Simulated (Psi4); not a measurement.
# N2O (nitrous oxide) at SVWN5/cc-pVTZ

Aim: the energy change on altering one bond length of N2O (nitrous oxide) at SVWN5/cc-pVTZ, from 2 runs. 

The calculation is run with Psi4 1.11.

8 further runs of the same task are left out: 6 that didn't finish, 2 set aside as unsound or not needed.

**What was measured.**

From NIST CCCBDB, for the gas: dipole moment 0.17 D.

The runs below are set against these values where they give the same quantity.

**1. Starting point**

The species is N2O (3 atoms), meant as a singlet with charge 0. As SMILES, `N#[N+][O-]`. The coordinates come from a PBE0-D4/def2-TZVP relaxation.

Bond lengths: N1–N2 1.118 Å, N2–O3 1.174 Å. Angles: N1–N2–O3 180.0°.

**2. A single-point energy at SVWN5/cc-pVTZ**

n2o.xyz

```xyz
3
N2O
N     -0.511700     1.001300    -0.167900
N     -0.008400     0.016500    -0.002800
O      0.520100    -1.017800     0.170700
```

run.py

```python
import psi4

psi4.set_memory(1600000000)
psi4.set_num_threads(1)
psi4.set_output_file('psi4.out', False)

with open('n2o.xyz') as f:
    atoms = ''.join(f.readlines()[2:])
m = psi4.geometry('0 1\n' + atoms + 'symmetry c1')

options = {'basis': 'cc-pVTZ', 'reference': 'rks', 'puream': True, 'e_convergence': 1e-09, 'd_convergence': 1e-08, 'scf_type': 'pk', 'dft_radial_points': 99, 'dft_spherical_points': 590}
psi4.set_options(options)

result, w = psi4.energy("scf", dft_functional={"name": "SVWN5", "x_functionals": {"LDA_X": {}}, "c_functionals": {"LDA_C_VWN": {}}}, molecule=m, return_wfn=True)
psi4.oeprop(w, "DIPOLE", "MAYER_INDICES", "LOWDIN_CHARGES", title="SCF")
print('E =', round(result, 9))
for k, v in sorted(psi4.core.scalar_variables().items()):
    print(f'{k:45s} {v:18.10f}')
```

Run with:

```bash
$ python run.py
```

psi4.out, shortened:

```text
[...]
  Running in c1 symmetry.
[...]
  Nuclear repulsion =   61.347861729966489
[...]
  Multiplicity = 1
[...]
  Nalpha       = 11
  Nbeta        = 11
[...]
    Number of basis functions: 90
[...]
   @RKS iter   1:  -183.23797683487587   -1.86414e-02   6.50465e-03 ADIIS/DIIS
[...]
   @RKS iter  11:  -183.36070633905766   -1.00897e-11   4.44150e-09 DIIS
[...]
    Orbital Energies [Eh]
    ---------------------
    Doubly Occupied:
       1A    -18.710646     2A    -14.077301     3A    -13.948100
       4A     -1.160303     5A     -1.008891     6A     -0.545866
       7A     -0.524702     8A     -0.524702     9A     -0.417525
      10A     -0.312901    11A     -0.312901
[...]
  @RKS Final Energy:  -183.36070633905766
   => Energetics <=
    Nuclear Repulsion Energy =             61.3478617299664890
    One-Electron Energy =                -372.0938076433303650
    Two-Electron Energy =                 148.2475365980008633
    DFT Exchange-Correlation Energy =     -20.8622970236946479
    Empirical Dispersion Energy =           0.0000000000000000
    VV10 Nonlocal Energy =                  0.0000000000000000
    Total Energy =                       -183.3607063390576570
[...]
 Multipole Moments:
 ------------------------------------------------------------------------------------
     Multipole            Electronic (a.u.)      Nuclear  (a.u.)        Total (a.u.)
 ------------------------------------------------------------------------------------
 L = 1.  Multiply by 2.5417464519 to convert [e a0] to [Debye]
 Dipole X            :          0.0000180           -0.0000005            0.0000176
 Dipole Y            :          0.0000221           -0.0000006            0.0000215
 Dipole Z            :         -0.0649118           -0.0089621           -0.0738739
 Magnitude           :                                                    0.0738739
[...]
```

Standard output:

```text
E = -183.360706339
CURRENT ENERGY                                   -183.3607063391
CURRENT REFERENCE ENERGY                         -183.3607063391
DD SOLVATION ENERGY                                 0.0000000000
DFT FUNCTIONAL TOTAL ENERGY                      -183.3607063391
DFT TOTAL ENERGY                                 -183.3607063391
DFT VV10 ENERGY                                     0.0000000000
DFT XC ENERGY                                     -20.8622970237
GRID ELECTRONS ALPHA                               11.0000000101
GRID ELECTRONS BETA                                11.0000000101
GRID ELECTRONS TOTAL                               22.0000000203
NUCLEAR REPULSION ENERGY                           61.3478617300
ONE-ELECTRON ENERGY                              -372.0938076433
PCM POLARIZATION ENERGY                             0.0000000000
PE ENERGY                                           0.0000000000
SCF ITERATION ENERGY                             -183.3607063391
SCF ITERATIONS                                     11.0000000000
SCF TOTAL ENERGY                                 -183.3607063391
TWO-ELECTRON ENERGY                               148.2475365980
XC GRID RADIAL POINTS                              99.0000000000
XC GRID SPHERICAL POINTS                          590.0000000000
XC GRID TOTAL POINTS                           164725.0000000000
```

It took 6.9 s on 1 thread of AMD EPYC 7R43 (Zen 3), shared host; peak memory 0.45 GiB.

**3. The distorted shape**

job.inp

```
memory 1.6 GB

molecule mol {
  N     -1.145919     2.242498    -0.376106
  N     -0.642619     1.257698    -0.211006
  O      0.520100    -1.017800     0.170700
  symmetry c1
}

set {
  basis                cc-pVTZ
  puream               true
  e_convergence        1e-09
  d_convergence        1e-06
  scf_type             pk
  dft_radial_points    99
  dft_spherical_points 590
  level_shift          0.3
  level_shift_cutoff   1e-09
  maxiter              150
}

energy_value, wavefunction = energy("scf", dft_functional={"name": "SVWN5", "x_functionals": {"LDA_X": {}}, "c_functionals": {"LDA_C_VWN": {}}}, return_wfn=True)
oeprop(wavefunction, "QUADRUPOLE", "MULLIKEN_CHARGES", "DIPOLE", title="SCF")
print_variables()
```

Run with:

```bash
$ psi4 job.inp job.out -n 1
```

job.out, shortened:

```text
[...]
  Running in c1 symmetry.
[...]
  Nuclear repulsion =   42.663102517428712
[...]
  Multiplicity = 1
[...]
  Nalpha       = 11
  Nbeta        = 11
[...]
    Number of basis functions: 90
[...]
   @RKS iter   1:  -183.04104021549281   -5.93886e-01   5.03780e-03 ADIIS/DIIS/SHIFT
[...]
   @RKS iter  20:  -183.12322150122699   -5.53172e-10   2.36227e-07 DIIS/SHIFT
[...]
  @RKS Final Energy:  -183.12322150122699
   => Energetics <=
    Nuclear Repulsion Energy =             42.6631025174287117
    One-Electron Energy =                -335.4649591104201249
    Two-Electron Energy =                 130.2332207680630347
    DFT Exchange-Correlation Energy =     -20.5545856762986503
    Empirical Dispersion Energy =           0.0000000000000000
    VV10 Nonlocal Energy =                  0.0000000000000000
    Total Energy =                       -183.1232215012269933
[...]
 Multipole Moments:
 ------------------------------------------------------------------------------------
     Multipole            Electronic (a.u.)      Nuclear  (a.u.)        Total (a.u.)
 ------------------------------------------------------------------------------------
 L = 1.  Multiply by 2.5417464519 to convert [e a0] to [Debye]
 Dipole X            :          0.0000400           -0.0000010            0.0000390
 Dipole Y            :          0.0000489           -0.0000012            0.0000477
 Dipole Z            :          0.6503207           -0.0162482            0.6340725
 Magnitude           :                                                    0.6340725
 L = 2.  Multiply by 1.3450342976 to convert [e a0^2] to [Debye ang]
 Quadrupole XX       :        -11.9731937            0.0000007          -11.9731930
 Quadrupole XY       :         -0.0000008            0.0000008            0.0000000
[...]
  Mulliken Charges: (a.u.)
   Center  Symbol    Alpha    Beta     Spin     Total
       1     N     3.47562  3.47562  0.00000  0.04876
       2     N     3.46910  3.46910  0.00000  0.06180
       3     O     4.05528  4.05528  0.00000 -0.11056
   Total alpha = 11.00000, Total beta = 11.00000, Total charge = -0.00000
  Variable Map:
  ----------------------------------------------------------------------------
  "CURRENT ENERGY"              =>    -183.123221501227
  "CURRENT REFERENCE ENERGY"    =>    -183.123221501227
  "DD SOLVATION ENERGY"         =>       0.000000000000
[...]
```

It took 7.5 s on 1 thread of AMD EPYC 7R43 (Zen 3), shared host; peak memory 0.43 GiB.

**4. Results**

Level: SVWN5/cc-pVTZ.

| quantity | value |
| --- | --- |
| first shape: total energy | -183.36071 Eh |
| first shape: dipole moment | 0.19 D |
| first shape: HOMO energy | -8.51 eV |
| first shape: LUMO energy | -1.49 eV |
| first shape: HOMO–LUMO gap | 7.03 eV |
| distorted shape: total energy | -183.12322 Eh |
| distorted shape: dipole moment | 1.61 D |
| distorted shape: HOMO energy | -7.39 eV |
| energy change with the N2–O3 bond stretched from 1.174 to 2.584 Å | 6.462 eV |

**Reading.** One bond (distorted shape) is far stretched, which a spin-restricted single reference describes badly; a broken-symmetry solution may lie lower. With the N2–O3 bond stretched from 1.174 to 2.584 Å the energy rises by 6.46 eV (624 kJ/mol). The first shape isn't relaxed at this level, so the change isn't measured from a minimum. A restricted reference can't describe the breaking bond well at this length. Experiment gives 0.17 D for the dipole moment (NIST CCCBDB), so the computed value is 0.02 D (10 %) too high.
